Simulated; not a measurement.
# CHAlP (quartet): correlated methods under varied settings at a displaced geometry (v2)

Aim: run CHAlP (quartet) at one geometry under a spread of methods and options, and see what each costs and gives.

The runs use an electronic-structure code, Gaussian basis; the settings change from run to run.

26 further runs of the same task are left out: 13 that didn't finish, 13 set aside as unsound or not needed.

### Step 1. The system

The geometry is a PBE0/def2-TZVP stationary point (not a proven minimum) with its atoms shifted at random (size 0.100 Å).

4 atoms, charge 0, spin multiplicity 4.

Atoms are counted from 1 here; the program's logs count them from 0.

Bond lengths: C1–Al2 1.892 Å, Al2–P3 2.161 Å, P3–H4 1.392 Å. Angles: C1–Al2–P3 172.9°, Al2–P3–H4 77.9°.

Coordinates:

```tsv
atom	x (Å)	y (Å)	z (Å)
C1	0.1013	0.0484	2.5350
Al2	-0.0636	0.0089	0.6502
P3	0.0130	-0.0688	-1.5083
H4	0.0961	1.2989	-1.2620
```

### Step 2. CCSD(T)/cc-pVDZ

The input, in.yaml:

```yaml
crystal:
  periodic: [false, false, false]
  atoms:
    - {symbol: C, position_ang: [0.101267, 0.048409, 2.534974]}
    - {symbol: Al, position_ang: [-0.063607, 0.008939, 0.650187]}
    - {symbol: P, position_ang: [0.013013, -0.068828, -1.508303]}
    - {symbol: H, position_ang: [0.096121, 1.298948, -1.262022]}
basis:
  gaussian: {orbitals: cc-pVDZ}
magnetization: {spin_polarized: false, initial_magnetization: 3}
hamiltonian: {xc: {name: PBE}}
correlation: {method: ccsd_t, electrons: outside_noble_gas}
scf: {lower_state_search: off}
```

Run with:

```sh
> dft run in.yaml --threads 1 --pin off --events-out ev --progress --plain --max-ram 2393MiB
```

Output, cut to the lines that bear on the results:

```text
Functional definition: PBE
  name "PBE"
  cite "Perdew, Burke & Ernzerhof, Phys. Rev. Lett. 77, 3865 (1996) doi:10.1103/PhysRevLett.77.3865"
  parent pbe
[...]
553 factors; integrals over basis functions are off by at most 7.8e-4 eV
[...]
mean field -16923.35215602 eV, -621.9217206737 hartree, gradient 1.3e-6 eV, S^2 3.750000; 0 other end points of the search recorded, 0 dependent functions left out
11 core orbitals not correlated: weight in the atoms' cores, before any rotation towards them, 1.000 or more for the frozen orbitals, at most 0.000 for the correlated occupied ones
reference -16895.60243577 eV, -620.9019372640 hartree; 8, 5 occupied and 36, 39 virtual orbitals, 553 factors
second order -7.23058044 eV of doubles, -0.67755260 eV of singles
cycle   1  -7.78075061 eV  change    1.2e-1 eV  update   1.6e-1
[...]
cycle  16  -8.32058867 eV  change    4.4e-6 eV  update   1.4e-5
perturbative correction -0.38667439 eV, -0.0142100219 hartree
Total energy: -16904.30969884 eV, -621.2219232797 hartree
Checks for a lower state left out: stability, starts, cluster_reference, orbital_swaps, neighbouring_geometries, increment
```

Run time: 3.8 s. Hardware: 1 thread of Arm Neoverse V1, shared host.

From the report: correlation -8.7073 eV; T1 0.042; largest double amplitude 0.06. The orbitals are Kohn-Sham ones, so correlation energy and T1 don't compare with those on Hartree-Fock orbitals.

### Step 3. CCSD on ROHF/cc-pVDZ

in.yaml, as its differences from that of step 2:

```diff
@@ -10,4 +10,3 @@
 magnetization: {spin_polarized: false, initial_magnetization: 3}
-hamiltonian: {xc: {name: PBE}}
-correlation: {method: ccsd_t, electrons: outside_noble_gas}
-scf: {lower_state_search: off}
+correlation: {method: ccsd, electrons: valence}
+accuracy: high
```

Same command.

Output, cut to the lines that bear on the results:

```text
Functional definition: HF
  name "HF"
  cite "Fock, Z. Phys. 61, 126 (1930) doi:10.1007/BF01340294"
  parent pbe
[...]
1158 factors; integrals over basis functions are off by at most 3.8e-9 eV
[...]
mean field -16896.83101616 eV, -620.9470867604 hartree, gradient 3.1e-8 eV, S^2 3.750000; 3 other end points of the search recorded, 0 dependent functions left out
[...]
11 core orbitals not correlated: weight in the atoms' cores, before any rotation towards them, 1.000 or more for the frozen orbitals, at most 0.000 for the correlated occupied ones
reference -16896.83101616 eV, -620.9470867604 hartree; 8, 5 occupied and 36, 39 virtual orbitals, 1158 factors
second order -6.19928519 eV of doubles, -0.03067672 eV of singles
cycle   1  -7.30979667 eV  change   -5.1e-6 eV  update   2.8e-6
[...]
cycle  20  -7.30979915 eV  change  -3.4e-10 eV  update  8.5e-10
Total energy: -16904.14081531 eV, -621.2157169245 hartree
```

Run time: 18 s. Hardware: 1 thread of Arm Neoverse V1, shared host.

From the report: correlation -7.3098 eV; T1 0.040; largest double amplitude 0.05.

### Step 4. CCSD(T) on ROHF/cc-pVDZ

in.yaml, as its differences from that of step 3:

```diff
@@ -10,3 +10,3 @@
 magnetization: {spin_polarized: false, initial_magnetization: 3}
-correlation: {method: ccsd, electrons: valence}
-accuracy: high
+correlation: {method: ccsd_t, electrons: valence}
+scf: {lower_state_search: off}
```

Same command.

Output, cut to the lines that bear on the results:

```text
Functional definition: HF
  name "HF"
  cite "Fock, Z. Phys. 61, 126 (1930) doi:10.1007/BF01340294"
  parent pbe
[...]
553 factors; integrals over basis functions are off by at most 7.8e-4 eV
[...]
mean field -16896.83094792 eV, -620.9470842526 hartree, gradient 2.2e-6 eV, S^2 3.750000; 0 other end points of the search recorded, 0 dependent functions left out
[...]
second order -6.19925693 eV of doubles, -0.03067690 eV of singles
cycle   1  -6.90962654 eV  change   -6.8e-1 eV  update   9.6e-2
[...]
cycle  17  -7.30979125 eV  change   -6.1e-6 eV  update   9.8e-6
perturbative correction -0.32165754 eV, -0.0118206965 hartree
Total energy: -16904.46239670 eV, -621.2275348227 hartree
Checks for a lower state left out: stability, starts, cluster_reference, orbital_swaps, neighbouring_geometries, increment
```

It took 2.1 s on 1 thread of Arm Neoverse V1, shared host.

From the report: correlation -7.6314 eV; T1 0.040; largest double amplitude 0.05.

### Step 5. MP2 on ROHF/cc-pVDZ

in.yaml, as its differences from that of step 4:

```diff
@@ -10,3 +10,2 @@
 magnetization: {spin_polarized: false, initial_magnetization: 3}
-correlation: {method: ccsd_t, electrons: valence}
-scf: {lower_state_search: off}
+correlation: {method: mp2, electrons: valence}
```

Same command.

Output, cut to the lines that bear on the results:

```text
Functional definition: HF
  name "HF"
  cite "Fock, Z. Phys. 61, 126 (1930) doi:10.1007/BF01340294"
  parent pbe
[...]
553 factors; integrals over basis functions are off by at most 7.8e-4 eV
[...]
mean field -16896.83094792 eV, -620.9470842526 hartree, gradient 2.2e-6 eV, S^2 3.750000; 1 other end points of the search recorded, 0 dependent functions left out
[...]
11 core orbitals not correlated: weight in the atoms' cores, before any rotation towards them, 1.000 or more for the frozen orbitals, at most 0.000 for the correlated occupied ones
reference -16896.83094792 eV, -620.9470842526 hartree; 8, 5 occupied and 36, 39 virtual orbitals, 553 factors
second order -6.19925693 eV of doubles, -0.03067690 eV of singles
Total energy: -16903.06088175 eV, -621.1760300982 hartree
```

Wall time 2.4 s (1 thread of Arm Neoverse V1, shared host).

### Step 6. CISD/cc-pVDZ

in.yaml, as its differences from that of step 5:

```diff
@@ -10,2 +10,4 @@
 magnetization: {spin_polarized: false, initial_magnetization: 3}
-correlation: {method: mp2, electrons: valence}
+correlation: {active_space: {ras: {orbitals: [5, 3, 36], electrons: 13, max_holes: 2, max_particles: 2}, fixed_orbitals: true}}
+scf: {lower_state_search: off}
+output: {forces: true}
```

Same command.

Output, cut to the lines that bear on the results:

```text
Functional definition: HF
  name "HF"
  cite "Fock, Z. Phys. 61, 126 (1930) doi:10.1007/BF01340294"
  parent pbe
[...]
553 factors; integrals over basis functions are off by at most 7.8e-4 eV
[...]
mean field -16896.83094792 eV, -620.9470842526 hartree, gradient 2.2e-6 eV, S^2 3.750000; 0 other end points of the search recorded, 0 dependent functions left out
[...]
Atom 1 at    -0.063607     0.008939     0.650187 Å, force     0.069927    -0.186400    -0.503021 eV/Å
Atom 2 at     0.013013    -0.068828    -1.508303 Å, force    -0.140579    -1.134568    -0.205429 eV/Å
Atom 3 at     0.096121     1.298948    -1.262022 Å, force     0.088437     1.272445     0.050611 eV/Å
Dipole moment:    -0.033138     0.094045     0.455325 e Å
Checks for a lower state left out: starts, cluster_reference, orbital_swaps, neighbouring_geometries, increment
```

It took 32 s on 1 thread of Arm Neoverse V1, shared host; peak memory 0.27 GiB.

From the report: 428,374 determinants.

(Continued in part 2 of 3.)
